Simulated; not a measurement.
According to DFT-PBEsol with PAW potentials, Nb in the bcc (W type) structure (Im-3m) relaxes to a = 3.270 Å.

Electronic character: metallic (no gap).

Measured, for comparison: a (Å) 3.294 [static lattice; 0 K; as given in Daniel Mejia-Rodriguez, S. B. Trickey, Physical review. B. (2018), arXiv:1807.09216] against 3.270. The calculation is for a static lattice.

Symmetry was held in the PBEsol relaxation. No spin polarisation was allowed. Spin–orbit coupling is left out wherever it is not named.

Potentials: the earlier of the program's two PAW sets. The files were generated under PBE; for other functionals the program regenerates the frozen cores, and for LDA and PBEsol the local potential too.
